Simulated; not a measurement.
# BS (doublet): trial inputs and their diagnosis at distance B1–S2 = 4.270 Å

3 inputs are run for BS (doublet) as typed; the log has to tell whether the result can be used and what must change.

Program: an electronic-structure code, Gaussian basis. Level of theory: the settings change from run to run. These are calculated values, not measurements.

25 further runs of the same task are left out: 2 for a known fault of the program, 14 that didn't finish, 9 set aside as unsound or not needed.

### 1 The geometry

The geometry derives from a PBE0/def2-TZVP stationary point (not a proven minimum). One bond is set to the value named and the two fragments are kept rigid.

2 atoms, charge 0, spin multiplicity 2.

Atoms are counted from 1 here; the program's logs count them from 0.

No contacts short enough for the rule that draws bonds.

### 2 Attempt 1

in.yaml

```yaml
crystal:
  periodic: [false, false, false]
  atoms:
    - {symbol: B, position_ang: [0.000000, 0.000000, 0.000000]}
    - {symbol: S, position_ang: [0.000000, 0.000000, 4.270000]}
basis:
  gaussian: {orbitals: 6-31G}
magnetization: {spin_polarized: false, initial_magnetization: 1}
correlation: {method: bccd, electrons: valence}
accuracy: high
scf: {omitted_lower_state_checks: [cluster_reference]}
output: {forces: true}
```

Run with:

```bash
dft run in.yaml --threads 1 --pin off --events-out ev --progress --plain --max-ram 2393MiB
```

The program printed:

```text
Functional definition: HF
  name "HF"
  cite "Fock, Z. Phys. 61, 126 (1930) doi:10.1007/BF01340294"
  parent pbe
  exchange = exact_x
  correlation = 0
these checks for a lower state are left out or cut short: cluster_reference
428 factors; integrals over basis functions are off by at most 3.7e-9 eV
mean field evaluation 1: about -11478.2830 eV, gradient 1.5e1 eV
mean field evaluation 2: about -11478.2864 eV, gradient 1.5e1 eV
mean field evaluation 4: about -11479.0349 eV, gradient 1.8e1 eV
mean field evaluation 8: about -11478.0965 eV, gradient 1.6e1 eV
mean field evaluation 16: about -11480.7657 eV, gradient 1.4e0 eV
mean field evaluation 32: about -11480.8002 eV, gradient 3.3e-1 eV
mean field evaluation 64: about -11479.3303 eV, gradient 1.3e1 eV
mean field evaluation 96: about -11480.7466 eV, gradient 1.4e-2 eV
mean field evaluation 128: about -11480.7849 eV, gradient 1.3e-1 eV
mean field evaluation 160: about -11480.7768 eV, gradient 1.8e-1 eV
mean field evaluation 192: about -11480.7651 eV, gradient 1.4e-1 eV
mean field evaluation 224: about -11480.8414 eV, gradient 1.3e-1 eV
mean field evaluation 256: about -11480.8593 eV, gradient 3.5e-1 eV
mean field evaluation 288: about -11480.7466 eV, gradient 5.8e-6 eV
mean field evaluation 320: about -11480.7387 eV, gradient 1.5e-1 eV
mean field evaluation 352: about -11478.7021 eV, gradient 1.0e1 eV
mean field -11480.86280033 eV, -421.9139259039 hartree, gradient 1.6e-8 eV, S^2 0.750000; 25 other end points of the search recorded, 0 dependent functions left out
6 core orbitals not correlated: weight in the atoms' cores, before any rotation towards them, 1.000 or more for the frozen orbitals, at most 0.000 for the correlated occupied ones
reference -11480.86280033 eV, -421.9139259039 hartree; 5, 4 occupied and 11, 12 virtual orbitals, 428 factors
second order -1.40867146 eV of doubles, -0.00210686 eV of singles
cycle   1  -1.89061592 eV  change   -4.8e-1 eV  update   7.9e-2
cycle   2  -2.25393812 eV  change   -3.6e-1 eV  update   4.4e-2
cycle   3  -2.28103862 eV  change   -2.7e-2 eV  update   2.3e-2
cycle   4  -2.30099080 eV  change   -2.0e-2 eV  update   2.0e-2
cycle   5  -2.36079700 eV  change   -6.0e-2 eV  update   1.8e-2
cycle   6  -2.37298695 eV  change   -1.2e-2 eV  update   1.1e-2
cycle   7  -2.38415282 eV  change   -1.1e-2 eV  update   7.7e-3
cycle   8  -2.41081606 eV  change   -2.7e-2 eV  update   5.5e-3
cycle   9  -2.41707866 eV  change   -6.3e-3 eV  update   3.1e-3
cycle  10  -2.41366079 eV  change    3.4e-3 eV  update   2.7e-3
cycle  11  -2.41351947 eV  change    1.4e-4 eV  update   2.7e-3
cycle  12  -2.41588663 eV  change   -2.4e-3 eV  update   2.6e-3
cycle  13  -2.41442868 eV  change    1.5e-3 eV  update   1.8e-3
cycle  14  -2.41351811 eV  change    9.1e-4 eV  update   7.7e-4
cycle  15  -2.41391596 eV  change   -4.0e-4 eV  update   4.5e-4
cycle  16  -2.41411326 eV  change   -2.0e-4 eV  update   3.0e-4
cycle  17  -2.41402948 eV  change    8.4e-5 eV  update   2.2e-4
cycle  18  -2.41399974 eV  change    3.0e-5 eV  update   1.9e-4
cycle  19  -2.41407498 eV  change   -7.5e-5 eV  update   1.8e-4
cycle  20  -2.41403095 eV  change    4.4e-5 eV  update   1.5e-4
cycle  21  -2.41413253 eV  change   -1.0e-4 eV  update   1.3e-4
cycle  22  -2.41407549 eV  change    5.7e-5 eV  update   9.2e-5
cycle  23  -2.41404729 eV  change    2.8e-5 eV  update   8.8e-5
cycle  24  -2.41407462 eV  change   -2.7e-5 eV  update   8.9e-5
cycle  25  -2.41409420 eV  change   -2.0e-5 eV  update   8.7e-5
cycle  26  -2.41408902 eV  change    5.2e-6 eV  update   8.1e-5
cycle  27  -2.41409239 eV  change   -3.4e-6 eV  update   8.2e-5
cycle  28  -2.41409054 eV  change    1.9e-6 eV  update   7.8e-5
cycle  29  -2.41409698 eV  change   -6.4e-6 eV  update   7.2e-5
cycle  30  -2.41409718 eV  change   -2.0e-7 eV  update   7.2e-5
cycle  31  -2.41411244 eV  change   -1.5e-5 eV  update   7.2e-5
cycle  32  -2.41411519 eV  change   -2.7e-6 eV  update   7.1e-5
cycle  33  -2.41412588 eV  change   -1.1e-5 eV  update   7.1e-5
cycle  34  -2.41412760 eV  change   -1.7e-6 eV  update   7.1e-5
cycle  35  -2.41414766 eV  change   -2.0e-5 eV  update   7.1e-5
cycle  36  -2.41415964 eV  change   -1.2e-5 eV  update   7.0e-5
cycle  37  -2.41417420 eV  change   -1.5e-5 eV  update   7.0e-5
cycle  38  -2.41418552 eV  change   -1.1e-5 eV  update   6.9e-5
cycle  39  -2.41418824 eV  change   -2.7e-6 eV  update   6.7e-5
cycle  40  -2.41417272 eV  change    1.6e-5 eV  update   6.7e-5
cycle  41  -2.41415747 eV  change    1.5e-5 eV  update   6.6e-5
cycle  42  -2.41418074 eV  change   -2.3e-5 eV  update   6.6e-5
cycle  43  -2.41418616 eV  change   -5.4e-6 eV  update   6.6e-5
cycle  44  -2.41419015 eV  change   -4.0e-6 eV  update   6.6e-5
cycle  45  -2.41419488 eV  change   -4.7e-6 eV  update   6.6e-5
cycle  46  -2.41420579 eV  change   -1.1e-5 eV  update   6.5e-5
cycle  47  -2.41420949 eV  change   -3.7e-6 eV  update   6.4e-5
cycle  48  -2.41416769 eV  change    4.2e-5 eV  update   6.0e-5
cycle  49  -2.41409210 eV  change    7.6e-5 eV  update   5.3e-5
cycle  50  -2.41406843 eV  change    2.4e-5 eV  update   4.1e-5
cycle  51  -2.41403901 eV  change    2.9e-5 eV  update   3.4e-5
cycle  52  -2.41403532 eV  change    3.7e-6 eV  update   2.5e-5
cycle  53  -2.41401996 eV  change    1.5e-5 eV  update   1.4e-5
cycle  54  -2.41400851 eV  change    1.1e-5 eV  update   1.1e-5
cycle  55  -2.41400019 eV  change    8.3e-6 eV  update   8.9e-6
cycle  56  -2.41399912 eV  change    1.1e-6 eV  update   6.8e-6
cycle  57  -2.41400106 eV  change   -1.9e-6 eV  update   5.4e-6
cycle  58  -2.41400499 eV  change   -3.9e-6 eV  update   4.6e-6
cycle  59  -2.41400598 eV  change   -9.8e-7 eV  update   4.0e-6
cycle  60  -2.41400632 eV  change   -3.4e-7 eV  update   3.9e-6
cycle  61  -2.41400591 eV  change    4.1e-7 eV  update   3.9e-6
cycle  62  -2.41400609 eV  change   -1.8e-7 eV  update   3.9e-6
cycle  63  -2.41400687 eV  change   -7.8e-7 eV  update   3.9e-6
cycle  64  -2.41400639 eV  change    4.8e-7 eV  update   3.9e-6
cycle  65  -2.41400717 eV  change   -7.8e-7 eV  update   4.0e-6
cycle  66  -2.41400621 eV  change    9.6e-7 eV  update   3.9e-6
cycle  67  -2.41400508 eV  change    1.1e-6 eV  update   3.8e-6
cycle  68  -2.41400528 eV  change   -2.0e-7 eV  update   3.5e-6
cycle  69  -2.41400565 eV  change   -3.8e-7 eV  update   3.3e-6
cycle  70  -2.41400544 eV  change    2.1e-7 eV  update   3.1e-6
cycle  71  -2.41400536 eV  change    8.4e-8 eV  update   3.1e-6
cycle  72  -2.41400540 eV  change   -4.3e-8 eV  update   3.1e-6
cycle  73  -2.41400464 eV  change    7.6e-7 eV  update   3.1e-6
cycle  74  -2.41400658 eV  change   -1.9e-6 eV  update   3.1e-6
cycle  75  -2.41400874 eV  change   -2.2e-6 eV  update   2.9e-6
cycle  76  -2.41400956 eV  change   -8.2e-7 eV  update   2.3e-6
cycle  77  -2.41401011 eV  change   -5.5e-7 eV  update   1.4e-6
cycle  78  -2.41401028 eV  change   -1.6e-7 eV  update   1.2e-6
cycle  79  -2.41401035 eV  change   -7.4e-8 eV  update   1.1e-6
cycle  80  -2.41401033 eV  change    2.4e-8 eV  update   1.1e-6
cycle  81  -2.41401025 eV  change    7.8e-8 eV  update   1.0e-6
cycle  82  -2.41400999 eV  change    2.6e-7 eV  update   9.1e-7
cycle  83  -2.41400985 eV  change    1.3e-7 eV  update   8.9e-7
cycle  84  -2.41400992 eV  change   -6.7e-8 eV  update   8.8e-7
cycle  85  -2.41400991 eV  change    6.1e-9 eV  update   8.9e-7
cycle  86  -2.41400984 eV  change    7.6e-8 eV  update   8.8e-7
cycle  87  -2.41400996 eV  change   -1.3e-7 eV  update   8.9e-7
cycle  88  -2.41401030 eV  change   -3.4e-7 eV  update   8.6e-7
cycle  89  -2.41400962 eV  change    6.8e-7 eV  update   7.9e-7
cycle  90  -2.41400856 eV  change    1.1e-6 eV  update   5.8e-7
cycle  91  -2.41400802 eV  change    5.4e-7 eV  update   3.7e-7
cycle  92  -2.41400774 eV  change    2.8e-7 eV  update   2.3e-7
cycle  93  -2.41400767 eV  change    6.7e-8 eV  update   1.4e-7
cycle  94  -2.41400761 eV  change    5.7e-8 eV  update   9.8e-8
cycle  95  -2.41400757 eV  change    4.7e-8 eV  update   7.7e-8
cycle  96  -2.41400748 eV  change    8.9e-8 eV  update   5.5e-8
cycle  97  -2.41400743 eV  change    5.1e-8 eV  update   4.4e-8
cycle  98  -2.41400740 eV  change    2.1e-8 eV  update   4.0e-8
cycle  99  -2.41400740 eV  change    9.5e-9 eV  update   3.9e-8
cycle 100  -2.41400740 eV  change   -1.1e-9 eV  update   3.5e-8
cycle 101  -2.41400739 eV  change    7.3e-9 eV  update   3.2e-8
cycle 102  -2.41400738 eV  change    4.2e-9 eV  update   3.1e-8
cycle 103  -2.41400739 eV  change   -1.7e-9 eV  update   3.1e-8
cycle 104  -2.41400739 eV  change    1.0e-9 eV  update   3.1e-8
cycle 105  -2.41400739 eV  change   -1.1e-9 eV  update   3.1e-8
cycle 106  -2.41400738 eV  change    1.1e-8 eV  update   3.1e-8
cycle 107  -2.41400735 eV  change    2.4e-8 eV  update   3.0e-8
cycle 108  -2.41400735 eV  change    3.6e-9 eV  update   2.9e-8
cycle 109  -2.41400736 eV  change   -6.4e-9 eV  update   2.9e-8
cycle 110  -2.41400736 eV  change   1.3e-10 eV  update   2.9e-8
cycle 111  -2.41400736 eV  change   -1.1e-9 eV  update   2.9e-8
cycle 112  -2.41400736 eV  change   3.7e-10 eV  update   2.9e-8
cycle 113  -2.41400736 eV  change   1.1e-10 eV  update   2.9e-8
cycle 114  -2.41400736 eV  change   1.7e-10 eV  update   2.9e-8
cycle 115  -2.41400736 eV  change   -1.0e-9 eV  update   2.9e-8
cycle 116  -2.41400736 eV  change   7.7e-10 eV  update   2.9e-8
cycle 117  -2.41400735 eV  change    1.4e-9 eV  update   2.9e-8
cycle 118  -2.41400735 eV  change   5.0e-10 eV  update   2.9e-8
cycle 119  -2.41400735 eV  change  -5.8e-10 eV  update   2.9e-8
cycle 120  -2.41400735 eV  change   8.1e-10 eV  update   2.9e-8
cycle 121  -2.41400735 eV  change    2.8e-9 eV  update   2.9e-8
cycle 122  -2.41400734 eV  change    6.9e-9 eV  update   2.9e-8
cycle 123  -2.41400734 eV  change    8.2e-9 eV  update   2.7e-8
cycle 124  -2.41400733 eV  change    7.2e-9 eV  update   2.5e-8
cycle 125  -2.41400733 eV  change  -6.2e-10 eV  update   2.2e-8
cycle 126  -2.41400733 eV  change    1.3e-9 eV  update   2.2e-8
cycle 127  -2.41400732 eV  change    4.3e-9 eV  update   2.2e-8
cycle 128  -2.41400732 eV  change    3.3e-9 eV  update   2.1e-8
cycle 129  -2.41400732 eV  change   5.9e-10 eV  update   2.1e-8
cycle 130  -2.41400732 eV  change   -1.4e-9 eV  update   2.1e-8
cycle 131  -2.41400732 eV  change    3.1e-9 eV  update   2.1e-8
cycle 132  -2.41400732 eV  change   9.2e-10 eV  update   2.1e-8
cycle 133  -2.41400732 eV  change    1.7e-9 eV  update   2.1e-8
cycle 134  -2.41400731 eV  change   5.8e-10 eV  update   2.0e-8
cycle 135  -2.41400731 eV  change   5.5e-10 eV  update   2.0e-8
cycle 136  -2.41400731 eV  change  -1.0e-10 eV  update   2.0e-8
cycle 137  -2.41400732 eV  change   -1.5e-9 eV  update   2.0e-8
cycle 138  -2.41400731 eV  change    2.0e-9 eV  update   2.0e-8
cycle 139  -2.41400731 eV  change  -2.0e-10 eV  update   2.0e-8
cycle 140  -2.41400731 eV  change    7.3e-9 eV  update   2.0e-8
cycle 141  -2.41400730 eV  change    8.5e-9 eV  update   1.9e-8
cycle 142  -2.41400729 eV  change    7.4e-9 eV  update   1.7e-8
cycle 143  -2.41400728 eV  change    6.5e-9 eV  update   1.6e-8
cycle 144  -2.41400729 eV  change   -2.2e-9 eV  update   1.5e-8
cycle 145  -2.41400728 eV  change    2.2e-9 eV  update   1.5e-8
cycle 146  -2.41400728 eV  change    2.6e-9 eV  update   1.5e-8
cycle 147  -2.41400728 eV  change   -2.7e-9 eV  update   1.4e-8
cycle 148  -2.41400729 eV  change   -1.9e-9 eV  update   1.3e-8
cycle 149  -2.41400729 eV  change   -1.3e-9 eV  update   1.3e-8
cycle 150  -2.41400729 eV  change    1.4e-9 eV  update   1.3e-8
cycle 151  -2.41400728 eV  change    2.4e-9 eV  update   1.3e-8
cycle 152  -2.41400728 eV  change    3.0e-9 eV  update   1.3e-8
cycle 153  -2.41400728 eV  change   6.9e-10 eV  update   1.3e-8
cycle 154  -2.41400728 eV  change   -3.8e-9 eV  update   1.3e-8
cycle 155  -2.41400729 eV  change   -2.9e-9 eV  update   1.3e-8
cycle 156  -2.41400729 eV  change    1.6e-9 eV  update   1.3e-8
cycle 157  -2.41400729 eV  change  -7.1e-11 eV  update   1.3e-8
cycle 158  -2.41400728 eV  change    1.2e-9 eV  update   1.3e-8
cycle 159  -2.41400728 eV  change  -4.9e-10 eV  update   1.3e-8
cycle 160  -2.41400728 eV  change   2.0e-10 eV  update   1.3e-8
cycle 161  -2.41400728 eV  change   1.4e-10 eV  update   1.3e-8
cycle 162  -2.41400728 eV  change  -4.6e-10 eV  update   1.2e-8
cycle 163  -2.41400729 eV  change  -5.2e-10 eV  update   1.2e-8
cycle 164  -2.41400729 eV  change   -2.4e-9 eV  update   1.2e-8
cycle 165  -2.41400728 eV  change    3.5e-9 eV  update   1.2e-8
cycle 166  -2.41400728 eV  change    2.3e-9 eV  update   1.2e-8
cycle 167  -2.41400728 eV  change   -1.2e-9 eV  update   1.2e-8
cycle 168  -2.41400728 eV  change   -1.3e-9 eV  update   1.1e-8
cycle 169  -2.41400729 eV  change  -7.5e-10 eV  update   1.1e-8
cycle 170  -2.41400728 eV  change   6.5e-10 eV  update   1.1e-8
cycle 171  -2.41400728 eV  change   2.7e-10 eV  update   1.1e-8
cycle 172  -2.41400728 eV  change  -6.5e-10 eV  update   1.1e-8
cycle 173  -2.41400728 eV  change   1.6e-10 eV  update   1.1e-8
cycle 174  -2.41400729 eV  change   -1.9e-9 eV  update   1.1e-8
cycle 175  -2.41400728 eV  change    4.9e-9 eV  update   1.2e-8
cycle 176  -2.41400728 eV  change  -7.4e-10 eV  update   1.1e-8
cycle 177  -2.41400729 eV  change   -6.0e-9 eV  update   1.1e-8
cycle 178  -2.41400729 eV  change   -3.5e-9 eV  update   1.0e-8
cycle 179  -2.41400729 eV  change   3.6e-10 eV  update   1.0e-8
cycle 180  -2.41400729 eV  change    2.1e-9 eV  update   1.0e-8
cycle 181  -2.41400729 eV  change    1.9e-9 eV  update   9.7e-9
cycle 182  -2.41400729 eV  change   4.0e-11 eV  update   9.3e-9
cycle 183  -2.41400729 eV  change  -5.3e-10 eV  update   9.2e-9
cycle 184  -2.41400729 eV  change    1.8e-9 eV  update   9.2e-9
cycle 185  -2.41400728 eV  change    5.6e-9 eV  update   9.1e-9
cycle 186  -2.41400728 eV  change   -2.8e-9 eV  update   8.8e-9
cycle 187  -2.41400729 eV  change   -3.7e-9 eV  update   8.3e-9
cycle 188  -2.41400729 eV  change   -1.4e-9 eV  update   8.0e-9
cycle 189  -2.41400729 eV  change  -3.9e-10 eV  update   8.0e-9
cycle 190  -2.41400729 eV  change    1.6e-9 eV  update   8.1e-9
cycle 191  -2.41400729 eV  change   3.5e-10 eV  update   7.8e-9
cycle 192  -2.41400729 eV  change  -9.9e-10 eV  update   7.7e-9
cycle 193  -2.41400729 eV  change   -1.7e-9 eV  update   7.6e-9
cycle 194  -2.41400729 eV  change   9.9e-10 eV  update   7.6e-9
cycle 195  -2.41400729 eV  change   3.9e-10 eV  update   7.6e-9
cycle 196  -2.41400729 eV  change  -4.2e-10 eV  update   7.6e-9
cycle 197  -2.41400729 eV  change   -2.1e-9 eV  update   7.5e-9
cycle 198  -2.41400729 eV  change   -1.1e-9 eV  update   7.4e-9
cycle 199  -2.41400729 eV  change  -2.9e-10 eV  update   7.5e-9
cycle 200  -2.41400729 eV  change   9.0e-10 eV  update   7.5e-9
cycle 201  -2.41400729 eV  change   2.4e-10 eV  update   7.4e-9
cycle 202  -2.41400729 eV  change  -9.2e-10 eV  update   7.3e-9
cycle 203  -2.41400729 eV  change   -1.2e-9 eV  update   7.3e-9
cycle 204  -2.41400729 eV  change    1.5e-9 eV  update   7.3e-9
cycle 205  -2.41400729 eV  change    1.1e-9 eV  update   7.2e-9
cycle 206  -2.41400729 eV  change   -2.2e-9 eV  update   7.1e-9
cycle 207  -2.41400729 eV  change   -1.1e-9 eV  update   6.9e-9
cycle 208  -2.41400729 eV  change  -2.4e-10 eV  update   6.8e-9
cycle 209  -2.41400729 eV  change   8.2e-10 eV  update   6.8e-9
cycle 210  -2.41400729 eV  change   1.2e-10 eV  update   6.8e-9
cycle 211  -2.41400729 eV  change  -1.7e-10 eV  update   6.7e-9
cycle 212  -2.41400729 eV  change  -2.8e-10 eV  update   6.7e-9
cycle 213  -2.41400729 eV  change   -1.0e-9 eV  update   6.7e-9
cycle 214  -2.41400729 eV  change    1.3e-9 eV  update   6.7e-9
cycle 215  -2.41400729 eV  change    1.5e-9 eV  update   6.7e-9
cycle 216  -2.41400729 eV  change  -3.6e-10 eV  update   6.4e-9
cycle 217  -2.41400730 eV  change   -4.6e-9 eV  update   5.8e-9
cycle 218  -2.41400730 eV  change   -3.9e-9 eV  update   5.2e-9
cycle 219  -2.41400730 eV  change   -2.1e-9 eV  update   4.9e-9
cycle 220  -2.41400730 eV  change  -1.4e-10 eV  update   4.9e-9
cycle 221  -2.41400730 eV  change   2.5e-10 eV  update   4.9e-9
cycle 222  -2.41400730 eV  change   5.6e-10 eV  update   4.9e-9
cycle 223  -2.41400730 eV  change  -8.9e-11 eV  update   4.9e-9
cycle 224  -2.41400730 eV  change  -3.8e-10 eV  update   4.9e-9
cycle 225  -2.41400730 eV  change  -8.4e-10 eV  update   4.9e-9
cycle 226  -2.41400730 eV  change   -1.1e-9 eV  update   4.8e-9
cycle 227  -2.41400730 eV  change  -3.1e-10 eV  update   4.8e-9
cycle 228  -2.41400730 eV  change   2.5e-10 eV  update   4.8e-9
cycle 229  -2.41400731 eV  change  -9.4e-10 eV  update   4.8e-9
cycle 230  -2.41400730 eV  change    1.3e-9 eV  update   4.8e-9
cycle 231  -2.41400730 eV  change  -5.5e-10 eV  update   4.6e-9
cycle 232  -2.41400730 eV  change   5.0e-10 eV  update   4.5e-9
cycle 233  -2.41400730 eV  change   4.9e-10 eV  update   4.3e-9
cycle 234  -2.41400730 eV  change  -2.9e-10 eV  update   4.1e-9
cycle 235  -2.41400730 eV  change  -6.6e-10 eV  update   4.1e-9
cycle 236  -2.41400731 eV  change  -8.5e-10 eV  update   4.1e-9
cycle 237  -2.41400731 eV  change  -4.0e-10 eV  update   4.1e-9
cycle 238  -2.41400730 eV  change    1.2e-9 eV  update   4.1e-9
cycle 239  -2.41400730 eV  change    1.8e-9 eV  update   4.0e-9
cycle 240  -2.41400730 eV  change   -1.5e-9 eV  update   3.4e-9
cycle 241  -2.41400731 eV  change  -9.1e-10 eV  update   2.9e-9
cycle 242  -2.41400731 eV  change   -1.0e-9 eV  update   2.5e-9
cycle 243  -2.41400731 eV  change  -3.0e-10 eV  update   2.4e-9
cycle 244  -2.41400731 eV  change   8.4e-11 eV  update   2.4e-9
cycle 245  -2.41400731 eV  change  -3.1e-10 eV  update   2.4e-9
cycle 246  -2.41400731 eV  change  -3.4e-10 eV  update   2.4e-9
cycle 247  -2.41400731 eV  change  -3.5e-10 eV  update   2.4e-9
cycle 248  -2.41400731 eV  change  -2.9e-11 eV  update   2.4e-9
cycle 249  -2.41400731 eV  change   5.1e-11 eV  update   2.4e-9
cycle 250  -2.41400731 eV  change  -1.0e-10 eV  update   2.4e-9
cycle 251  -2.41400731 eV  change  -1.2e-10 eV  update   2.4e-9
cycle 252  -2.41400731 eV  change   3.8e-10 eV  update   2.4e-9
cycle 253  -2.41400731 eV  change   4.6e-10 eV  update   2.4e-9
cycle 254  -2.41400731 eV  change  -4.6e-11 eV  update   2.4e-9
cycle 255  -2.41400731 eV  change  -7.0e-11 eV  update   2.4e-9
cycle 256  -2.41400731 eV  change   3.5e-11 eV  update   2.3e-9
cycle 257  -2.41400731 eV  change  -5.4e-10 eV  update   2.4e-9
cycle 258  -2.41400731 eV  change  -1.7e-10 eV  update   2.3e-9
cycle 259  -2.41400731 eV  change   4.1e-11 eV  update   2.3e-9
cycle 260  -2.41400731 eV  change   3.6e-11 eV  update   2.3e-9
cycle 261  -2.41400731 eV  change  -2.2e-10 eV  update   2.3e-9
cycle 262  -2.41400731 eV  change   6.5e-10 eV  update   2.3e-9
cycle 263  -2.41400731 eV  change   1.3e-10 eV  update   2.3e-9
cycle 264  -2.41400731 eV  change  -5.8e-10 eV  update   2.2e-9
cycle 265  -2.41400731 eV  change   1.1e-10 eV  update   2.2e-9
cycle 266  -2.41400731 eV  change   6.0e-11 eV  update   2.2e-9
cycle 267  -2.41400731 eV  change  -2.2e-11 eV  update   2.2e-9
cycle 268  -2.41400731 eV  change  -3.3e-10 eV  update   2.2e-9
cycle 269  -2.41400731 eV  change  -4.0e-11 eV  update   2.1e-9
cycle 270  -2.41400731 eV  change  -9.5e-11 eV  update   2.1e-9
cycle 271  -2.41400731 eV  change  -6.9e-11 eV  update   2.1e-9
cycle 272  -2.41400731 eV  change   2.0e-10 eV  update   1.8e-9
cycle 273  -2.41400731 eV  change  -2.6e-10 eV  update   1.8e-9
cycle 274  -2.41400731 eV  change  -1.4e-10 eV  update   1.7e-9
cycle 275  -2.41400731 eV  change   7.2e-11 eV  update   1.8e-9
cycle 276  -2.41400731 eV  change   1.9e-10 eV  update   1.7e-9
cycle 277  -2.41400731 eV  change  -2.3e-10 eV  update   1.7e-9
cycle 278  -2.41400731 eV  change  -1.9e-10 eV  update   1.7e-9
cycle 279  -2.41400731 eV  change  -9.1e-12 eV  update   1.7e-9
cycle 280  -2.41400731 eV  change   8.1e-12 eV  update   1.7e-9
cycle 281  -2.41400731 eV  change  -2.0e-11 eV  update   1.7e-9
cycle 282  -2.41400731 eV  change   3.8e-10 eV  update   1.7e-9
cycle 283  -2.41400731 eV  change  -8.3e-11 eV  update   1.7e-9
cycle 284  -2.41400731 eV  change   5.9e-11 eV  update   1.7e-9
cycle 285  -2.41400731 eV  change   1.8e-10 eV  update   1.7e-9
cycle 286  -2.41400731 eV  change   1.3e-10 eV  update   1.6e-9
cycle 287  -2.41400731 eV  change  -3.3e-10 eV  update   1.6e-9
cycle 288  -2.41400731 eV  change  -2.1e-10 eV  update   1.6e-9
cycle 289  -2.41400731 eV  change  -7.2e-11 eV  update   1.6e-9
cycle 290  -2.41400731 eV  change  -5.9e-11 eV  update   1.6e-9
cycle 291  -2.41400731 eV  change  -7.5e-11 eV  update   1.6e-9
cycle 292  -2.41400731 eV  change   2.3e-10 eV  update   1.6e-9
cycle 293  -2.41400731 eV  change   5.1e-10 eV  update   1.6e-9
cycle 294  -2.41400731 eV  change  -2.3e-10 eV  update   1.6e-9
cycle 295  -2.41400731 eV  change  -6.0e-11 eV  update   1.6e-9
cycle 296  -2.41400731 eV  change   4.7e-11 eV  update   1.6e-9
cycle 297  -2.41400731 eV  change  -1.5e-10 eV  update   1.6e-9
cycle 298  -2.41400731 eV  change   4.0e-11 eV  update   1.6e-9
cycle 299  -2.41400731 eV  change   4.7e-11 eV  update   1.6e-9
Error: not converged in 300 cycles: update norm 1.558e-9, energy change -7.681e-11 eV, smallest ratio of the change in the update to the step in singles and doubles: 2.9e-2
```

It took 2.5 s on 1 thread of Arm Neoverse V2, shared host.

**Diagnosis.** The run did not converge. It says: «not converged in 300 cycles: update norm 1.558e-9, energy change -7.681e-11 eV, smallest ratio of the change in the update to the step in singles and doubles: 2.9e-2». Cure: another start or a higher limit.

(Continued in part 2 of 2.)
